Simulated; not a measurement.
Cohesive energy of some main-group oxides

Method: PBE0 (PAW). References are measured values corrected to a static lattice.

Values in eV/atom.

```json
[
 {"solid": "rock-salt MgO", "reference": "5.2", "PBE0": "4.92", "error (eV/atom)": "-0.28"},
 {"solid": "rock-salt CaO", "reference": "5.53", "PBE0": "5.27", "error (eV/atom)": "-0.26"},
 {"solid": "wurtzite ZnO", "reference": "3.8", "PBE0": "3.49", "error (eV/atom)": "-0.31"},
 {"solid": "rock-salt SrO", "reference": "5.23", "PBE0": "4.92", "error (eV/atom)": "-0.31"},
 {"solid": "rock-salt BaO", "reference": "5.08", "PBE0": "4.81", "error (eV/atom)": "-0.27"},
 {"solid": "rock-salt CdO", "reference": "3.23", "PBE0": "2.84", "error (eV/atom)": "-0.39"},
 {"solid": "antifluorite Li₂O", "reference": "4.06", "PBE0": "3.83", "error (eV/atom)": "-0.23"}
]
```

Over these 7 solids the mean error is -0.29 eV/atom, the mean absolute error 0.29 eV/atom (median 0.28 eV/atom), and the worst case rock-salt CdO at -0.39 eV/atom; the value is too low in 7 of 7 cases.

All these references are brought to a static lattice.

Spin–orbit coupling is left out, also for the solids with elements from indium on (rock-salt BaO); its size isn't shown.

Differences are worked out from the printed values.

Free atoms are spin-polarised, in the lowest state found; at levels without +SOC their spin–orbit coupling is left out. Each level is taken at its own relaxed cell. The program's density-functional and Hartree–Fock values are scalar-relativistic unless marked +SOC, with PAW data made under PBE.

The program's runs of these crystals have no spin polarisation.

Not in this set, of the main-group oxides with a reference value in our tables and a result at some level: 4 for no value at PBE0 (not run, a failed fit, an unstable or unbound cell, or a value held back for tests). These can be a level's best or worst cases. At least 3 more with a reference value are held back for tests. Solids without a released value at any level aren't counted. Layered and molecular crystals are counted apart.

References as tabulated in Mejia-Rodriguez and Trickey (2018), arXiv:1807.09216. Worked out here from the CRC Handbook's enthalpies at 298 K, with a Debye model for the thermal and zero-point parts: CaO, ZnO, SrO, BaO, CdO, Li2O.

The program is a code for electronic structure.
